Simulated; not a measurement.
**The beryllium atom (singlet): density functionals in cc-pVDZ**

What do functionals of several rungs give for the beryllium atom (singlet)?

The runs use an electronic-structure code, Gaussian basis; cc-pVDZ, all electrons in the functionals, frozen cores in the correlation of double hybrids and RPA.

To be run: SPW92, PBE, BLYP, revPBE, r2SCAN, B97M-V, PBE0, B3LYP, r2SCANh, r2SCAN0, BHLYP, CAM-B3LYP, wB97X-V, wB97M-V, HSE06, B2PLYP, PBE-QIDH, RPA-PBE.

## Step 1: The atom

A free atom, in its lowest state of this spin that the program finds.

1 atom, charge 0, spin multiplicity 1.

No dispersion term is added; B97M-V, wB97X-V, wB97M-V hold VV10 nonlocal correlation. B3LYP takes the VWN-RPA correlation. HSE06 is the plane-wave form.

## Step 2: SPW92 (unrestricted)

File in.yaml:

```yaml
crystal:
  periodic: [false, false, false]
  atoms:
    - {symbol: Be, position_ang: [0.000000, 0.000000, 0.000000]}
basis:
  gaussian: {orbitals: cc-pVDZ}
magnetization: {spin_polarized: true, initial_magnetization: 0}
hamiltonian: {xc: {name: SPW92}}
```

On the command line:

```bash
$ dft run in.yaml --threads 1 --pin off --events-out ev --progress --plain --max-ram 3916MiB
```

The program printed:

```text
Functional definition: SPW92
  name "SPW92"
  cite "Dirac, Proc. Camb. Phil. Soc. 26, 376 (1930) doi:10.1017/S0305004100016108"
  cite "Slater, Phys. Rev. 81, 385 (1951) doi:10.1103/PhysRev.81.385"
  cite "Perdew & Wang, Phys. Rev. B 45, 13244 (1992) doi:10.1103/PhysRevB.45.13244"
  exchange = slater_x
  correlation = pw_c
138 factors; their error is unknown
mean field evaluation 1: about -393.0185 eV, gradient 3.7e-2 eV
mean field evaluation 2: about -393.0083 eV, gradient 3.2e-2 eV
mean field evaluation 4: about -393.0083 eV, gradient 5.6e-4 eV
mean field evaluation 8: about -393.0083 eV, gradient 2.8e-8 eV
mean field -393.00828714 eV, -14.4427881620 hartree, gradient 2.8e-8 eV, S^2 0.000000; 0 other end points of the search recorded, 0 dependent functions left out
reference -393.00831076 eV, -14.4427890297 hartree; 2, 2 occupied and 12, 12 virtual orbitals, 138 factors
Total energy: -393.00831076 eV, -14.4427890297 hartree
```

It took 0.16 s on 1 thread of Intel Xeon, shared host.

From the report: ⟨S²⟩ of the determinant 0.000 (pure singlet: 0.00).

## Step 3: PBE (unrestricted)

in.yaml: that of step 2 with these lines changed.

```diff
@@ -7,2 +7,3 @@
 magnetization: {spin_polarized: true, initial_magnetization: 0}
-hamiltonian: {xc: {name: SPW92}}
+hamiltonian: {xc: {name: PBE}}
+output: {orbitals: {seedname: orbitals}}
```

The command is unchanged.

The program printed:

```text
Functional definition: PBE
  name "PBE"
  cite "Perdew, Burke & Ernzerhof, Phys. Rev. Lett. 77, 3865 (1996) doi:10.1103/PhysRevLett.77.3865"
  parent pbe
  parameter kappa = 0.804
  parameter beta = 0.06672455060314922
  exchange = pbe_x(kappa = kappa, mu = beta*pi^2/3)
  correlation = pbe_c(beta = beta)
138 factors; their error is unknown
mean field evaluation 1: about -398.0481 eV, gradient 7.3e-2 eV
mean field evaluation 2: about -398.0374 eV, gradient 8.8e-2 eV
mean field evaluation 4: about -398.0376 eV, gradient 7.9e-5 eV
mean field evaluation 8: about -397.0001 eV, gradient 3.7e0 eV
mean field -398.03760267 eV, -14.6276120985 hartree, gradient 1.5e-7 eV, S^2 0.000000; 1 other end points of the search recorded, 0 dependent functions left out
reference -398.03762741 eV, -14.6276130077 hartree; 2, 2 occupied and 12, 12 virtual orbitals, 138 factors
Total energy: -398.03762741 eV, -14.6276130077 hartree
```

It took 0.23 s on 1 thread of Intel Xeon, shared host.

From the report: ⟨S²⟩ of the determinant 0.000 (pure singlet: 0.00).

## Step 4: BLYP (unrestricted)

in.yaml: that of step 3 with these lines changed.

```diff
@@ -7,3 +7,2 @@
 magnetization: {spin_polarized: true, initial_magnetization: 0}
-hamiltonian: {xc: {name: PBE}}
-output: {orbitals: {seedname: orbitals}}
+hamiltonian: {xc: {name: BLYP}}
```

Launched as before.

The program printed:

```text
Functional definition: BLYP
  name "BLYP"
  cite "Becke, Phys. Rev. A 38, 3098 (1988) doi:10.1103/PhysRevA.38.3098"
  cite "Lee, Yang & Parr, Phys. Rev. B 37, 785 (1988) doi:10.1103/PhysRevB.37.785"
  parameter beta = 0.0042
  parameter a = 0.04918
  parameter b = 0.132
  parameter c = 0.2533
  parameter d = 0.349
  exchange = b88_x(beta = beta)
  correlation = lyp_c(a = a, b = b, c = c, d = d)
138 factors; their error is unknown
mean field evaluation 1: about -398.8892 eV, gradient 1.1e-1 eV
mean field evaluation 2: about -398.8894 eV, gradient 2.9e-2 eV
mean field evaluation 4: about -398.8792 eV, gradient 6.1e-5 eV
mean field evaluation 8: about -397.7392 eV, gradient 3.9e0 eV
mean field -398.87916620 eV, -14.6585389879 hartree, gradient 5.7e-5 eV, S^2 0.000000; 1 other end points of the search recorded, 0 dependent functions left out
reference -398.87937720 eV, -14.6585467418 hartree; 2, 2 occupied and 12, 12 virtual orbitals, 138 factors
Total energy: -398.87937720 eV, -14.6585467418 hartree
```

Wall time 0.19 s (1 thread of Intel Xeon, shared host).

From the report: ⟨S²⟩ of the determinant 0.000 (pure singlet: 0.00).

## Step 5: revPBE (unrestricted)

in.yaml: that of step 4 with these lines changed.

```diff
@@ -7,2 +7,2 @@
 magnetization: {spin_polarized: true, initial_magnetization: 0}
-hamiltonian: {xc: {name: BLYP}}
+hamiltonian: {xc: {name: revPBE}}
```

Launched as before.

The program printed:

```text
Functional definition: revPBE
  name "revPBE"
  cite "Zhang & Yang, Phys. Rev. Lett. 80, 890 (1998) doi:10.1103/PhysRevLett.80.890"
  cite "Perdew, Burke & Ernzerhof, Phys. Rev. Lett. 77, 3865 (1996) doi:10.1103/PhysRevLett.77.3865"
  parameter kappa = 1.245
  parameter beta = 0.06672455060314922
  exchange = pbe_x(kappa = kappa, mu = beta*pi^2/3)
  correlation = pbe_c(beta = beta)
138 factors; their error is unknown
mean field evaluation 1: about -398.9918 eV, gradient 7.1e-2 eV
mean field evaluation 2: about -398.9808 eV, gradient 8.8e-2 eV
mean field evaluation 4: about -398.9810 eV, gradient 8.5e-5 eV
mean field evaluation 8: about -397.9657 eV, gradient 3.7e0 eV
mean field -398.98095414 eV, -14.6622796258 hartree, gradient 3.4e-7 eV, S^2 0.000000; 1 other end points of the search recorded, 0 dependent functions left out
reference -398.98098489 eV, -14.6622807556 hartree; 2, 2 occupied and 12, 12 virtual orbitals, 138 factors
Total energy: -398.98098489 eV, -14.6622807556 hartree
```

It took 0.28 s on 1 thread of Intel Xeon, shared host.

From the report: ⟨S²⟩ of the determinant 0.000 (pure singlet: 0.00).

## Step 6: r2SCAN (unrestricted)

in.yaml: that of step 5 with these lines changed.

```diff
@@ -7,2 +7,2 @@
 magnetization: {spin_polarized: true, initial_magnetization: 0}
-hamiltonian: {xc: {name: revPBE}}
+hamiltonian: {xc: {name: r2SCAN}}
```

The command is unchanged.

The program printed:

```text
Functional definition: r2SCAN
  name "r2SCAN"
  cite "Furness, Kaplan, Ning, Perdew & Sun, J. Phys. Chem. Lett. 11, 8208 (2020) doi:10.1021/acs.jpclett.0c02405"
  cite "Furness, Kaplan, Ning, Perdew & Sun, J. Phys. Chem. Lett. 11, 9248 (2020) doi:10.1021/acs.jpclett.0c03077"
  parent r2scan
  parameter k0 = 0.174
  parameter k1 = 0.065
  parameter a1 = 4.9479
  exchange = r2scan_x(k0 = k0, k1 = k1, a1 = a1)
  correlation = r2scan_c
138 factors; their error is unknown
mean field evaluation 1: about -398.5892 eV, gradient 3.0e-3 eV
mean field evaluation 2: about -398.5793 eV, gradient 1.4e-2 eV
mean field evaluation 4: about -398.5793 eV, gradient 1.0e-3 eV
mean field evaluation 8: about -398.5793 eV, gradient 7.5e-5 eV
mean field evaluation 16: about -398.4429 eV, gradient 1.2e0 eV
mean field -398.57933755 eV, -14.6475204882 hartree, gradient 6.8e-6 eV, S^2 0.000000; 2 other end points of the search recorded, 0 dependent functions left out
reference -398.57934914 eV, -14.6475209141 hartree; 2, 2 occupied and 12, 12 virtual orbitals, 138 factors
Total energy: -398.57934914 eV, -14.6475209141 hartree
```

Wall time 0.67 s (1 thread of Intel Xeon, shared host).

From the report: ⟨S²⟩ of the determinant 0.000 (pure singlet: 0.00).

## Step 7: B97M-V (unrestricted)

in.yaml: that of step 6 with these lines changed.

```diff
@@ -7,2 +7,2 @@
 magnetization: {spin_polarized: true, initial_magnetization: 0}
-hamiltonian: {xc: {name: r2SCAN}}
+hamiltonian: {xc: {name: B97M-V}}
```

Same command.

The program printed (excerpt; [...] marks lines left out):

```text
Functional definition: B97M-V
  name "B97M-V"
  cite "Mardirossian & Head-Gordon, J. Chem. Phys. 142, 074111 (2015) doi:10.1063/1.4907719"
  cite "Becke, J. Chem. Phys. 107, 8554 (1997) doi:10.1063/1.475007"
  cite "Vydrov & Van Voorhis, J. Chem. Phys. 133, 244103 (2010) doi:10.1063/1.3521275"
  # Of w^i u^j: cxij and so on, Table III.
[...]
  gx(w, u) = cx00 + cx01*u + cx02*u^2 + (cx10 + cx11*u)*w
  gss(w, u) = css00 + css02*u^2 + css10*w + (css32*w^3 + css42*w^4)*u^2
  gos(w, u) = cos00 + cos01*u + cos03*u^3 + cos10*w + cos32*w^3*u^2
[...]
      + integral(e_c_pw_mod_opposite_spin*gos(b97_w_opposite, b97_u_opposite)) + vv10(b, c)
138 factors; their error is unknown
[...]
mean field -399.68195201 eV, -14.6880408222 hartree, gradient 9.0e-5 eV, S^2 0.000000; 0 other end points of the search recorded, 0 dependent functions left out
reference -399.68198534 eV, -14.6880420469 hartree; 2, 2 occupied and 12, 12 virtual orbitals, 138 factors
Total energy: -399.68198534 eV, -14.6880420469 hartree
```

Run time: 0.4 s. Hardware: 1 thread of Intel Xeon, shared host.

From the report: ⟨S²⟩ of the determinant 0.000 (pure singlet: 0.00).

## Step 8: PBE0 (unrestricted)

in.yaml: that of step 7 with these lines changed.

```diff
@@ -7,2 +7,3 @@
 magnetization: {spin_polarized: true, initial_magnetization: 0}
-hamiltonian: {xc: {name: B97M-V}}
+hamiltonian: {xc: {name: PBE0}}
+output: {orbitals: {seedname: orbitals}}
```

The command is unchanged.

The program printed:

```text
Functional definition: PBE0
  name "PBE0"
  cite "Adamo & Barone, J. Chem. Phys. 110, 6158 (1999) doi:10.1063/1.478522"
  cite "Perdew, Burke & Ernzerhof, Phys. Rev. Lett. 77, 3865 (1996) doi:10.1103/PhysRevLett.77.3865"
  parent pbe
  parameter a = 0.25
  parameter kappa = 0.804
  parameter beta = 0.06672455060314922
  exchange = (1 - a)*pbe_x(kappa = kappa, mu = beta*pi^2/3) + a*exact_x
  correlation = pbe_c(beta = beta)
138 factors; their error is unknown
mean field evaluation 1: about -398.2508 eV, gradient 3.9e-2 eV
mean field evaluation 2: about -398.2414 eV, gradient 5.4e-2 eV
mean field evaluation 4: about -398.2414 eV, gradient 6.4e-4 eV
mean field evaluation 8: about -398.0712 eV, gradient 1.1e0 eV
mean field -398.24139032 eV, -14.6351011566 hartree, gradient 2.6e-5 eV, S^2 0.000000; 1 other end points of the search recorded, 0 dependent functions left out
reference -398.24140888 eV, -14.6351018387 hartree; 2, 2 occupied and 12, 12 virtual orbitals, 138 factors
Total energy: -398.24140888 eV, -14.6351018387 hartree
```

Run time: 0.31 s. Hardware: 1 thread of Intel Xeon, shared host.

From the report: ⟨S²⟩ of the determinant 0.000 (pure singlet: 0.00).

## Step 9: B3LYP (unrestricted)

in.yaml: that of step 8 with these lines changed.

```diff
@@ -7,3 +7,2 @@
 magnetization: {spin_polarized: true, initial_magnetization: 0}
-hamiltonian: {xc: {name: PBE0}}
-output: {orbitals: {seedname: orbitals}}
+hamiltonian: {xc: {name: B3LYP}}
```

Same command.

The program printed:

```text
Functional definition: B3LYP
  name "B3LYP"
  cite "Stephens, Devlin, Chabalowski & Frisch, J. Phys. Chem. 98, 11623 (1994) doi:10.1021/j100096a001"
  cite "Becke, Phys. Rev. A 38, 3098 (1988) doi:10.1103/PhysRevA.38.3098"
  cite "Lee, Yang & Parr, Phys. Rev. B 37, 785 (1988) doi:10.1103/PhysRevB.37.785"
  cite "Vosko, Wilk & Nusair, Can. J. Phys. 58, 1200 (1980) doi:10.1139/p80-159"
  parameter a0 = 0.2
  parameter ax = 0.72
  parameter ac = 0.81
  exchange = (1 - a0 - ax)*slater_x + ax*b88_x + a0*exact_x
  correlation = (1 - ac)*vwn_rpa_c + ac*lyp_c
138 factors; their error is unknown
mean field evaluation 1: about -399.2325 eV, gradient 5.8e-2 eV
mean field evaluation 2: about -399.2232 eV, gradient 7.0e-2 eV
mean field evaluation 4: about -399.2233 eV, gradient 1.5e-4 eV
mean field evaluation 8: about -398.0972 eV, gradient 3.8e0 eV
mean field -399.22328972 eV, -14.6711852939 hartree, gradient 9.1e-9 eV, S^2 0.000000; 1 other end points of the search recorded, 0 dependent functions left out
reference -399.22344739 eV, -14.6711910881 hartree; 2, 2 occupied and 12, 12 virtual orbitals, 138 factors
Total energy: -399.22344739 eV, -14.6711910881 hartree
```

It took 0.25 s on 1 thread of Intel Xeon, shared host.

From the report: ⟨S²⟩ of the determinant 0.000 (pure singlet: 0.00).

## Step 10: r2SCANh (unrestricted)

in.yaml: that of step 9 with these lines changed.

```diff
@@ -7,2 +7,2 @@
 magnetization: {spin_polarized: true, initial_magnetization: 0}
-hamiltonian: {xc: {name: B3LYP}}
+hamiltonian: {xc: {name: r2SCANh}}
```

The command is unchanged.

The program printed (excerpt; [...] marks lines left out):

```text
Functional definition: r2SCANh
  name "r2SCANh"
  cite "Bursch, Neugebauer, Ehlert & Grimme, J. Chem. Phys. 156, 134105 (2022) doi:10.1063/5.0086040"
  cite "Furness, Kaplan, Ning, Perdew & Sun, J. Phys. Chem. Lett. 11, 8208 (2020) doi:10.1021/acs.jpclett.0c02405"
  cite "Furness, Kaplan, Ning, Perdew & Sun, J. Phys. Chem. Lett. 11, 9248 (2020) doi:10.1021/acs.jpclett.0c03077"
  parent r2scan
[...]
138 factors; their error is unknown
[...]
mean field -398.60010167 eV, -14.6482835555 hartree, gradient 2.9e-6 eV, S^2 0.000000; 2 other end points of the search recorded, 0 dependent functions left out
reference -398.60011218 eV, -14.6482839419 hartree; 2, 2 occupied and 12, 12 virtual orbitals, 138 factors
Total energy: -398.60011218 eV, -14.6482839419 hartree
```

Run time: 0.71 s. Hardware: 1 thread of Intel Xeon, shared host.

From the report: ⟨S²⟩ of the determinant 0.000 (pure singlet: 0.00).

(Part 1 of 2 ends here.)
